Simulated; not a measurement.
Problem. BaZrO₃ (cubic perovskite, Pm-3m) is relaxed with plane-wave PAW LDA. What lattice parameters of the conventional cell result?

Solution. a = 4.147 Å.

Problem. Is it a metal or does it have a gap at this level?

Solution. A gap of 3.20 eV, indirect.

Measured, for comparison: gap (eV) 5.30 [optical gap; temperature not stated; as given in Woong-Jhae Lee, Hyung Joon Kim, Jeonghun Kang et al., Annual Review of Materials Research (2017), arXiv:1707.09778] against 3.20 (no spin–orbit coupling); a (Å) 4.191 [temperature not stated; as given in arXiv:1010.1170] against 4.147. The calculation is for a static lattice.

Symmetry was held in the LDA relaxation. At this level the phase is dynamically unstable (imaginary phonons). No spin polarisation was allowed. Spin–orbit coupling is left out wherever it is not named.

Potentials: the later of the program's two PAW sets.
